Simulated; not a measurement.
# AlBH (quartet): one geometry, many settings at angle B1–Al2–H3 = 119.6°

Aim: run AlBH (quartet) at one geometry under a spread of methods and options, and see what each costs and gives.

Program: an electronic-structure code, Gaussian basis. Level of theory: the settings change from run to run. These are calculated values, not measurements.

10 further runs of the same task are left out: 1 for a mislabelled method, 8 that didn't finish, 1 set aside as unsound or not needed.

## Step 1: What is computed

The geometry derives from a PBE0/def2-TZVP stationary point (not a proven minimum). One angle is set to the value named; bond lengths are kept.

3 atoms, charge 0, spin multiplicity 4.

Atoms are counted from 1 here; the program's logs count them from 0.

Bond lengths: B1–Al2 1.937 Å, Al2–H3 1.577 Å. Angles: B1–Al2–H3 119.6°.

## Step 2: MP2 on UHF/6-31G

Contents of in.yaml:

```yaml
crystal:
  periodic: [false, false, false]
  atoms:
    - {symbol: B, position_ang: [0.682259, 0.000000, 1.243051]}
    - {symbol: Al, position_ang: [-0.292091, 0.000000, -0.431049]}
    - {symbol: H, position_ang: [0.501172, 0.000000, -1.794011]}
basis:
  gaussian: {orbitals: 6-31G}
magnetization: {spin_polarized: true, initial_magnetization: 3}
hamiltonian: {pseudopotentials: {relativity: scalar}}
correlation: {method: mp2, electrons: valence}
output: {forces: true}
```

The run is started by

```console
dft run in.yaml --threads 1 --pin off --events-out ev --progress --plain --max-ram 2393MiB
```

Log:

```text
Functional definition: HF
  name "HF"
  cite "Fock, Z. Phys. 61, 126 (1930) doi:10.1007/BF01340294"
  parent pbe
  exchange = exact_x
  correlation = 0
296 factors; integrals over basis functions are off by at most 1.5e-4 eV
mean field evaluation 1: about -7274.4697 eV, gradient 6.3e0 eV
mean field evaluation 2: about -7274.5138 eV, gradient 6.4e0 eV
mean field evaluation 4: about -7275.6243 eV, gradient 1.6e0 eV
mean field evaluation 8: about -7275.8123 eV, gradient 4.0e-1 eV
mean field evaluation 16: about -7275.8370 eV, gradient 9.6e-6 eV
mean field evaluation 32: about -7274.7570 eV, gradient 1.5e-1 eV
mean field -7275.83704277 eV, -267.3820795823 hartree, gradient 9.6e-6 eV, S^2 3.764499; 6 other end points of the search recorded, 0 dependent functions left out
6 core orbitals not correlated: weight in the atoms' cores, before any rotation towards them, 1.000 or more for the frozen orbitals, at most 0.000 for the correlated occupied ones
reference -7275.83704277 eV, -267.3820795823 hartree; 5, 2 occupied and 13, 16 virtual orbitals, 296 factors
second order -1.32303276 eV of doubles, -0.00000000 eV of singles
the calculation of the forces begins
Total energy: -7277.16007553 eV, -267.4307001393 hartree
Relativity: scalar
Atom 0 at     0.682259     0.000000     1.243051 Å, force     0.475878    -0.000000     1.546228 eV/Å
Atom 1 at    -0.292091     0.000000    -0.431049 Å, force    -0.322949    -0.000000    -0.914076 eV/Å
Atom 2 at     0.501172     0.000000    -1.794011 Å, force    -0.152929     0.000000    -0.632152 eV/Å
Dipole moment:    -0.151858    -0.000000    -0.107707 e Å
```

It took 0.57 s on 1 thread of Arm Neoverse N1, shared host.

From the report: ⟨S²⟩ of the determinant 3.764 (pure quartet: 3.75).

## Step 3: CASCI(5,4)/cc-pVDZ

Contents of in.yaml:

```yaml
crystal:
  periodic: [false, false, false]
  atoms:
    - {symbol: B, position_ang: [0.682259, 0.000000, 1.243051]}
    - {symbol: Al, position_ang: [-0.292091, 0.000000, -0.431049]}
    - {symbol: H, position_ang: [0.501172, 0.000000, -1.794011]}
basis:
  gaussian: {orbitals: cc-pVDZ}
magnetization: {spin_polarized: false, initial_magnetization: 3}
correlation: {active_space: {window: {electrons: 5, orbitals: 4}, fixed_orbitals: true}}
scf: {lower_state_search: off}
```

The command is unchanged.

Log:

```text
Functional definition: HF
  name "HF"
  cite "Fock, Z. Phys. 61, 126 (1930) doi:10.1007/BF01340294"
  parent pbe
  exchange = exact_x
  correlation = 0
these checks for a lower state are left out or cut short: stability, starts, cluster_reference, orbital_swaps, neighbouring_geometries, increment
357 factors; integrals over basis functions are off by at most 9.9e-4 eV
mean field evaluation 1: about -7264.3692 eV, gradient 7.7e0 eV
mean field evaluation 2: about -7264.4167 eV, gradient 7.8e0 eV
mean field evaluation 4: about -7265.6579 eV, gradient 1.8e0 eV
mean field evaluation 8: about -7265.8042 eV, gradient 7.5e-1 eV
mean field evaluation 16: about -7265.8685 eV, gradient 2.0e-4 eV
mean field -7265.86851544 eV, -267.0157429599 hartree, gradient 2.8e-6 eV, S^2 3.750000; 0 other end points of the search recorded, 0 dependent functions left out
reference -7265.86851544 eV, -267.0157429599 hartree; 11, 8 occupied and 26, 29 virtual orbitals, 357 factors
state -7265.86851544 eV, -267.0157429599 hartree
Total energy: -7265.86851544 eV, -267.0157429599 hartree
Checks for a lower state left out: stability, starts, cluster_reference, orbital_swaps, neighbouring_geometries, increment
```

Wall time 0.27 s (1 thread of Arm Neoverse N1, shared host).

From the report: 3 determinants; active occupations 2.00, 1.00, 1.00, 1.00. With so small a space the active step adds no correlation: the energy is the mean field's.

## Step 4: CASCI(3,7)/cc-pVDZ

in.yaml: that of step 3 with these lines changed.

```diff
@@ -9,3 +9,2 @@
 magnetization: {spin_polarized: false, initial_magnetization: 3}
-correlation: {active_space: {window: {electrons: 5, orbitals: 4}, fixed_orbitals: true}}
-scf: {lower_state_search: off}
+correlation: {active_space: {window: {electrons: 3, orbitals: 7}, fixed_orbitals: true}}
```

Launched as before.

Log:

```text
Functional definition: HF
  name "HF"
  cite "Fock, Z. Phys. 61, 126 (1930) doi:10.1007/BF01340294"
  parent pbe
  exchange = exact_x
  correlation = 0
357 factors; integrals over basis functions are off by at most 9.9e-4 eV
mean field evaluation 1: about -7264.3692 eV, gradient 7.7e0 eV
mean field evaluation 2: about -7264.4167 eV, gradient 7.8e0 eV
mean field evaluation 4: about -7265.6579 eV, gradient 1.8e0 eV
mean field evaluation 8: about -7265.8042 eV, gradient 7.5e-1 eV
mean field evaluation 16: about -7265.8685 eV, gradient 2.0e-4 eV
mean field evaluation 32: about -7265.0114 eV, gradient 6.4e-1 eV
mean field evaluation 64: about -7264.8084 eV, gradient 3.3e0 eV
mean field -7265.86851544 eV, -267.0157429599 hartree, gradient 2.8e-6 eV, S^2 3.750000; 8 other end points of the search recorded, 0 dependent functions left out
reference -7265.86851544 eV, -267.0157429599 hartree; 11, 8 occupied and 26, 29 virtual orbitals, 357 factors
state -7265.93373271 eV, -267.0181396505 hartree
Total energy: -7265.93373271 eV, -267.0181396505 hartree
```

Wall time 0.63 s (1 thread of Arm Neoverse N1, shared host).

From the report: 20 determinants; active occupations 1.00, 0.99, 0.99, 0.01, 0.01, 0.00, 0.00.

## Step 5: NEVPT4(SD)(5,5)/6-31G

in.yaml: that of step 4 with these lines changed.

```diff
@@ -7,4 +7,4 @@
 basis:
-  gaussian: {orbitals: cc-pVDZ}
+  gaussian: {orbitals: 6-31G, fitting: {mean_field: def2-universal-jkfit}}
 magnetization: {spin_polarized: false, initial_magnetization: 3}
-correlation: {active_space: {window: {electrons: 3, orbitals: 7}, fixed_orbitals: true}}
+correlation: {method: fic_nevpt4_sd, electrons: outside_noble_gas, active_space: {window: {electrons: 5, orbitals: 5}}}
```

The command is unchanged.

Log:

```text
Functional definition: HF
  name "HF"
  cite "Fock, Z. Phys. 61, 126 (1930) doi:10.1007/BF01340294"
  parent pbe
  exchange = exact_x
  correlation = 0
221 factors; integrals over basis functions are off by at most 9.6e-2 eV
mean field evaluation 1: about -7263.3946 eV, gradient 7.0e0 eV
mean field evaluation 2: about -7264.3924 eV, gradient 3.1e0 eV
mean field evaluation 4: about -7264.7408 eV, gradient 8.7e-1 eV
mean field evaluation 8: about -7264.8197 eV, gradient 2.5e-5 eV
mean field evaluation 16: about -7263.6926 eV, gradient 2.7e0 eV
mean field -7264.81966154 eV, -266.9771982901 hartree, gradient 2.2e-6 eV, S^2 3.750000; 4 other end points of the search recorded, 0 dependent functions left out
reference -7264.81966154 eV, -266.9771982901 hartree; 11, 8 occupied and 13, 16 virtual orbitals, 221 factors
state -7265.25351011 eV, -266.9931419308 hartree
state -7265.25351011 eV, -266.9931419308 hartree; corrected -7266.73013636 eV, -267.0474069447 hartree
Total energy: -7266.73013636 eV, -267.0474069447 hartree
```

Run time: 0.75 s. Hardware: 1 thread of Arm Neoverse N1, shared host.

From the report: 17 determinants; active occupations 1.97, 1.00, 1.00, 1.00, 0.03.

## Step 6: NEVPT4(SD)(5,4)/6-31G

Contents of in.yaml:

```yaml
crystal:
  periodic: [false, false, false]
  atoms:
    - {symbol: B, position_ang: [0.682259, 0.000000, 1.243051]}
    - {symbol: Al, position_ang: [-0.292091, 0.000000, -0.431049]}
    - {symbol: H, position_ang: [0.501172, 0.000000, -1.794011]}
basis:
  gaussian: {orbitals: 6-31G}
magnetization: {spin_polarized: false, initial_magnetization: 3}
correlation: {method: fic_nevpt4_sd, electrons: valence, active_space: {window: {electrons: 5, orbitals: 4}, states: [{multiplicity: 4, weights: [1, 1, 1, 0.5]}], root: 2}}
```

Same command.

Log (excerpt; [...] marks lines left out):

```text
Functional definition: HF
  name "HF"
  cite "Fock, Z. Phys. 61, 126 (1930) doi:10.1007/BF01340294"
  parent pbe
[...]
508 factors; integrals over basis functions are off by at most 1.4e-7 eV
[...]
mean field -7264.81999856 eV, -266.9772106751 hartree, gradient 2.5e-6 eV, S^2 3.750000; 6 other end points of the search recorded, 0 dependent functions left out
reference -7264.81999856 eV, -266.9772106751 hartree; 11, 8 occupied and 13, 16 virtual orbitals, 508 factors
state -7264.61966063 eV, -266.9698483922 hartree
state -7259.04976581 eV, -266.7651585327 hartree
state -7258.30801879 eV, -266.7378998326 hartree
state -7257.05171279 eV, -266.6917314385 hartree
state -7264.61966063 eV, -266.9698483922 hartree; corrected -7266.80367399 eV, -267.0501094028 hartree
state -7259.04976581 eV, -266.7651585327 hartree; corrected -7263.65531355 eV, -266.9344092907 hartree
state -7258.30801879 eV, -266.7378998326 hartree; corrected -7261.78342841 eV, -266.8656187806 hartree
state -7257.05171279 eV, -266.6917314385 hartree; corrected -7262.03919547 eV, -266.8750180466 hartree
WARN: the results are in doubt because the series of the state at -7257.05171279 eV, -266.6917314385 hartree diverges, with the sixth order 3.74 times the fourth; more orbitals belong in the active space
Total energy: -7261.78342841 eV, -266.8656187806 hartree
In doubt: the series of the state at -7257.05171279 eV, -266.6917314385 hartree diverges, with the sixth order 3.74 times the fourth; more orbitals belong in the active space
```

Wall time 1.1 s (1 thread of Arm Neoverse N1, shared host).

From the report: 3 determinants; active occupations (of the averaged states) 1.29, 1.29, 1.29, 1.14. The program marks this result as in doubt; its last lines say why.

## Step 7: BCCD(T) on UHF/6-31G

Contents of in.yaml:

```yaml
crystal:
  periodic: [false, false, false]
  atoms:
    - {symbol: B, position_ang: [0.682259, 0.000000, 1.243051]}
    - {symbol: Al, position_ang: [-0.292091, 0.000000, -0.431049]}
    - {symbol: H, position_ang: [0.501172, 0.000000, -1.794011]}
basis:
  gaussian: {orbitals: 6-31G}
magnetization: {spin_polarized: true, initial_magnetization: 3}
correlation: {method: bccd_t, electrons: valence}
```

Same command.

Log (excerpt; [...] marks lines left out):

```text
Functional definition: HF
  name "HF"
  cite "Fock, Z. Phys. 61, 126 (1930) doi:10.1007/BF01340294"
  parent pbe
[...]
296 factors; integrals over basis functions are off by at most 1.5e-4 eV
[...]
mean field -7264.87443200 eV, -266.9792110671 hartree, gradient 9.6e-6 eV, S^2 3.764492; 8 other end points of the search recorded, 0 dependent functions left out
determinant -7264.87443200 eV, -266.9792110671 hartree, with singles and doubles -7266.90260873 eV, -267.0537451872 hartree
determinant -7263.79345345 eV, -266.9394858383 hartree, with singles and doubles -7265.40097213 eV, -266.9985610599 hartree
determinant -7263.20142819 eV, -266.9177293113 hartree, with singles and doubles -7265.12203941 eV, -266.9883104719 hartree
determinant -7261.94281013 eV, -266.8714759508 hartree, with singles and doubles -7263.75318770 eV, -266.9380060991 hartree
6 core orbitals not correlated: weight in the atoms' cores, before any rotation towards them, 1.000 or more for the frozen orbitals, at most 0.000 for the correlated occupied ones
reference -7264.87443200 eV, -266.9792110671 hartree; 5, 2 occupied and 13, 16 virtual orbitals, 296 factors
second order -1.32234537 eV of doubles, -0.00000000 eV of singles
cycle   1  -2.03477222 eV  change   -6.6e-3 eV  update   1.7e-2
[...]
cycle  12  -2.02264710 eV  change   -3.9e-7 eV  update   8.2e-6
perturbative correction -0.06411775 eV, -0.0023562838 hartree
Total energy: -7266.96119685 eV, -267.0558982609 hartree
```

Wall time 1.3 s (1 thread of Arm Neoverse N1, shared host).

From the report: ⟨S²⟩ of the determinant 3.764 (pure quartet: 3.75); correlation -2.0868 eV; largest double amplitude 0.10.

## Step 8: NEVPT4(SD)(3,5)/6-31G

in.yaml: that of step 7 with these lines changed.

```diff
@@ -8,3 +8,4 @@
   gaussian: {orbitals: 6-31G}
-magnetization: {spin_polarized: true, initial_magnetization: 3}
-correlation: {method: bccd_t, electrons: valence}
+magnetization: {spin_polarized: false, initial_magnetization: 3}
+correlation: {method: fic_nevpt4_sd, electrons: outside_noble_gas, active_space: {window: {electrons: 3, orbitals: 5}}}
+scf: {lower_state_search: off}
```

Launched as before.

Log (excerpt; [...] marks lines left out):

```text
Functional definition: HF
  name "HF"
  cite "Fock, Z. Phys. 61, 126 (1930) doi:10.1007/BF01340294"
  parent pbe
[...]
296 factors; integrals over basis functions are off by at most 1.5e-4 eV
[...]
mean field -7264.81988376 eV, -266.9772064564 hartree, gradient 5.4e-6 eV, S^2 3.750000; 0 other end points of the search recorded, 0 dependent functions left out
reference -7264.81988376 eV, -266.9772064564 hartree; 11, 8 occupied and 13, 16 virtual orbitals, 296 factors
state -7264.99338605 eV, -266.9835825478 hartree
state -7264.99338605 eV, -266.9835825478 hartree; corrected -7266.82393622 eV, -267.0508540259 hartree
Total energy: -7266.82393622 eV, -267.0508540259 hartree
Checks for a lower state left out: stability, starts, cluster_reference, orbital_swaps, neighbouring_geometries, increment
```

Run time: 0.75 s. Hardware: 1 thread of Arm Neoverse N1, shared host.

From the report: 6 determinants; active occupations 1.00, 0.97, 0.97, 0.03, 0.03.

## Step 9: BCCD on UHF/6-31G

Contents of in.yaml:

```yaml
crystal:
  periodic: [false, false, false]
  atoms:
    - {symbol: B, position_ang: [0.682259, 0.000000, 1.243051]}
    - {symbol: Al, position_ang: [-0.292091, 0.000000, -0.431049]}
    - {symbol: H, position_ang: [0.501172, 0.000000, -1.794011]}
basis:
  gaussian: {orbitals: 6-31G}
magnetization: {spin_polarized: true, initial_magnetization: 3}
correlation: {method: bccd, electrons: outside_noble_gas}
```

The command is unchanged.

Log (excerpt; [...] marks lines left out):

```text
Functional definition: HF
  name "HF"
  cite "Fock, Z. Phys. 61, 126 (1930) doi:10.1007/BF01340294"
  parent pbe
[...]
296 factors; integrals over basis functions are off by at most 1.5e-4 eV
[...]
mean field -7264.87443200 eV, -266.9792110671 hartree, gradient 9.6e-6 eV, S^2 3.764492; 8 other end points of the search recorded, 0 dependent functions left out
determinant -7264.87443200 eV, -266.9792110671 hartree, with singles and doubles -7266.90260873 eV, -267.0537451872 hartree
determinant -7263.79345345 eV, -266.9394858383 hartree, with singles and doubles -7265.40097213 eV, -266.9985610599 hartree
determinant -7263.20142819 eV, -266.9177293113 hartree, with singles and doubles -7265.12203941 eV, -266.9883104719 hartree
determinant -7261.94281013 eV, -266.8714759508 hartree, with singles and doubles -7263.75318770 eV, -266.9380060991 hartree
6 core orbitals not correlated: weight in the atoms' cores, before any rotation towards them, 1.000 or more for the frozen orbitals, at most 0.000 for the correlated occupied ones
reference -7264.87443200 eV, -266.9792110671 hartree; 5, 2 occupied and 13, 16 virtual orbitals, 296 factors
second order -1.32234537 eV of doubles, -0.00000000 eV of singles
cycle   1  -2.03477222 eV  change   -6.6e-3 eV  update   1.7e-2
[...]
cycle  12  -2.02264710 eV  change   -3.9e-7 eV  update   8.2e-6
Total energy: -7266.89707910 eV, -267.0535419771 hartree
```

It took 1.2 s on 1 thread of Arm Neoverse N1, shared host.

From the report: ⟨S²⟩ of the determinant 3.764 (pure quartet: 3.75); correlation -2.0226 eV; largest double amplitude 0.10.

## Step 10: BCCD/STO-3G

in.yaml: that of step 9 with these lines changed.

```diff
@@ -7,4 +7,6 @@
 basis:
-  gaussian: {orbitals: 6-31G}
-magnetization: {spin_polarized: true, initial_magnetization: 3}
+  gaussian: {orbitals: STO-3G}
+magnetization: {spin_polarized: false, initial_magnetization: 3}
+hamiltonian: {xc: {name: B3LYP}}
 correlation: {method: bccd, electrons: outside_noble_gas}
+scf: {lower_state_search: off}
```

The command is unchanged.

Log (excerpt; [...] marks lines left out):

```text
Functional definition: B3LYP
  name "B3LYP"
  cite "Stephens, Devlin, Chabalowski & Frisch, J. Phys. Chem. 98, 11623 (1994) doi:10.1021/j100096a001"
  cite "Becke, Phys. Rev. A 38, 3098 (1988) doi:10.1103/PhysRevA.38.3098"
  cite "Lee, Yang & Parr, Phys. Rev. B 37, 785 (1988) doi:10.1103/PhysRevB.37.785"
  cite "Vosko, Wilk & Nusair, Can. J. Phys. 58, 1200 (1980) doi:10.1139/p80-159"
[...]
167 factors; integrals over basis functions are off by at most 1.5e-4 eV
[...]
mean field -7193.53189211 eV, -264.3574210839 hartree, gradient 5.5e-6 eV, S^2 3.750000; 0 other end points of the search recorded, 0 dependent functions left out
6 core orbitals not correlated: weight in the atoms' cores, before any rotation towards them, 0.999 or more for the frozen orbitals, at most 0.000 for the correlated occupied ones
reference -7175.50307387 eV, -263.6948742342 hartree; 5, 2 occupied and 4, 7 virtual orbitals, 167 factors
second order -1.45420152 eV of doubles, -0.20390811 eV of singles
cycle   1  -1.98778607 eV  change   -3.2e-1 eV  update   6.0e-2
[...]
cycle  14  -2.19228941 eV  change    2.2e-6 eV  update   6.9e-6
Total energy: -7177.69536328 eV, -263.7754393839 hartree
Checks for a lower state left out: stability, starts, cluster_reference, orbital_swaps, neighbouring_geometries, increment
```

Wall time 0.75 s (1 thread of Arm Neoverse N1, shared host).

From the report: correlation -2.1923 eV; largest double amplitude 0.11.

## Step 11: The runs in one table

Where basis and cores are those of an earlier FCI/6-31G run (-7266.9947 eV), and the state is the same kind, the miss against it is given. † marks a result that the program doubts.

| level | correlated | functions | energy (eV) | from FCI (meV) | time |
| --- | --- | --- | --- | --- | --- |
| MP2 on UHF/6-31G (relativity set) | valence | 24 | -7277.1601 |  | 0.57 s |
| CASCI(5,4)/cc-pVDZ |  | 37 | -7265.8685 |  | 0.27 s |
| CASCI(3,7)/cc-pVDZ |  | 37 | -7265.9337 |  | 0.63 s |
| NEVPT4(SD)(5,5)/6-31G | outside noble gas | 24 | -7266.7301 | 264.5 | 0.75 s |
| NEVPT4(SD)(5,4)/6-31G (excited root 2 of an average) † | valence | 24 | -7261.7834 |  | 1.1 s |
| BCCD(T) on UHF/6-31G | valence | 24 | -7266.9612 | 33.5 | 1.3 s |
| NEVPT4(SD)(3,5)/6-31G | outside noble gas | 24 | -7266.8239 | 170.7 | 0.75 s |
| BCCD on UHF/6-31G | outside noble gas | 24 | -7266.8971 | 97.6 | 1.2 s |
| BCCD/STO-3G (on B3LYP orbitals) | outside noble gas | 15 | -7177.6954 |  | 0.75 s |

## Step 12: Summary of results

| quantity | value |
| --- | --- |
| runs | 9 |
| quickest | CASCI(5,4)/cc-pVDZ, 0.27 s |
| slowest | BCCD(T) on UHF/6-31G, 1.3 s |

**Reading.** Total energies in different bases, with other cores or another treatment of relativity can't be set against each other. BCCD(T) on UHF/6-31G took 5 times as long as CASCI(5,4)/cc-pVDZ; the jobs differ in more than the method. Among the correlated runs with a miss given, it spans +33 to +265 meV.
